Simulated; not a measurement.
Nb$_{5}$Si$_{3}$ in space group I4/mcm (No. 140; Si on 4a, Nb on 16l, Nb on 4c, Si on 8h), LDA (plane waves, PAW), all energies at zero smearing, with the estimated change up to a 700 eV cutoff added, with one set of potentials and settings (totals compare only within such a set). Cell of 16 atoms (6 Si, 10 Nb): -48089.344 eV.

```tsv
element	reference phase	E (eV/atom)
Si	Fd-3m, 2 atoms in the cell	-608.6481
Nb	Im-3m, 1 atoms in the cell	-4442.5966
```

Formation energy per atom, worked out: (-48089.344 − 6×(-608.6481) − 10×(-4442.5966))/16 = -0.718 eV/atom (-69 kJ per mol of atoms), at 0 K, without zero-point energy or fitted corrections.

Measured, for comparison: ΔH_f (eV/atom) -0.67 [room temperature; 298 K; as given in Amanda Wang, Ryan Kingsbury, Matthew McDermott et al., Scientific Reports (2021), doi:10.1038/s41598-021-94550-5] against -0.72. The calculation is for a static lattice.

The workflow started from an entry of the Crystallography Open Database (COD), which files this formula under 2 space groups. Its standing as an ambient phase is unchecked. The LDA relaxation kept the symmetry of its start; its stability against distortions is not shown here. The run is not spin-polarised. The references are the lowest solids computed at this level, not always the standard phases.

Potentials: the later of the program's two PAW sets.
